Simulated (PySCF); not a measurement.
# C₄H₈: electronic excitations and core binding energies

Wanted: the electronic excitations and core binding energies of C₄H₈ (`C=C(C)C`), by calculation.

Programs: PySCF 2.14.0, with density-fitted response routines of our own. Each step states its level of theory. These are calculated values for one molecule in the gas phase, unless marked as measured. Atoms are numbered from 0 throughout.

**1. The molecule as given**

12 atoms, charge 0, multiplicity 1; geometry from: GFN2-xTB.

Bonds of the start (Å): C0–C1 1.32, C1–C2 1.50, C1–C3 1.50, C0–H4 1.08, C0–H5 1.08, C2–H6 1.09, C2–H7 1.09, C2–H8 1.09, C3–H9 1.09, C3–H10 1.09, C3–H11 1.09.

**2. TDDFT and polarisability: wB97X-D/def2-SVPD**

The job: settings as JSON, then the geometry in Å.

```
{"job": {"kind": "uv", "xc": "wB97X-D", "basis": "def2-SVPD", "nstates": 8, "ntriplets": 3}, "charge": 0, "multiplicity": 1}
C      1.356705    -0.593970     0.421215
C      0.191863    -0.083861     0.058235
C     -1.115555    -0.706880     0.444293
C      0.081441     1.159409    -0.771292
H      2.291004    -0.139157     0.138183
H      1.425531    -1.487834     1.017827
H     -1.716433     0.001495     1.014311
H     -0.962768    -1.599108     1.045678
H     -1.680580    -0.977575    -0.447529
H      1.062523     1.558712    -1.013873
H     -0.449595     0.946815    -1.698823
H     -0.482939     1.921266    -0.234252
```

With the program's defaults for keys left out, this is: TDDFT wB97X-D/def2-SVPD, vertical, gas phase, core orbitals frozen in the response.

**Question.** This job is followed by: delta-SCF UKS SCAN, pcX-2 on the ionised atom, pcseg-1 elsewhere, spin-free X2C. What will the session give for the following? lowest singlet (wB97X-D/def2-SVPD); brightest single state of those computed; lowest triplet; C1s binding energies, SCAN/pcX-2.

As calculated:

| quantity | value |
| --- | --- |
| lowest singlet (wB97X-D/def2-SVPD) | 7.08 eV (175 nm), f = 0.009 |
| brightest single state of those computed | state 2, 7.42 eV, f = 0.450 |
| lowest triplet | 4.60 eV |
| C1s binding energies, SCAN/pcX-2 | C2 290.63, C1 290.50, C0 289.63 eV |

What this shows: The lowest computed singlet (7.08 eV) lies 0.93 eV from the lowest measured one (6.15 eV): they may be different states (doubly excited ones can't be computed here), or differ by the method's error or as vertical against adiabatic energies. The lowest computed triplet (4.60 eV, vertical) stands against 4.21 eV for the lowest triplet in the measured list; the two are paired by order alone, not by symmetry. The lowest singlet, at 7.08 eV, is HOMO→LUMO 0.92 and is weak; of the 8 states computed, the strongest absorption comes from state 2 at 7.42 eV. The lowest triplet lies 2.48 eV below the lowest singlet (triplets in Tamm-Dancoff, singlets in full TDDFT). C2 (allylic methyl carbon) binds its C1s electron 1.00 eV more tightly than C0 (terminal =CH2 carbon). At SCAN/pcX-2, against 3 measured binding energies, the mean signed error is -0.14 eV.

**Sources of the measured values.**

From Loos, Lipparini, Boggio-Pasqua, Scemama, Jacquemin (2019), arXiv:1912.04173, literature columns, for the gas: excitation to 3A 1(pi->pi*) 4.21 eV; excitation to 1B 1(pi->3s) 6.15 eV.

From Chong, Molecules 2021, 26, 1947 (electron spectra of vapor-phase indole and four azaindoles), for the gas: C1s binding energy of C0 289.83 eV; C1s binding energy of C1 290.65 eV; C1s binding energy of C2 290.69 eV.

Timing: of two timed runs behind this (inputs of 12 atoms), the shorter took 13 s of wall time and the longer 18 s, on one thread (processor not recorded). Among them: TDDFT wB97X-D/def2-SVPD, 13 s.
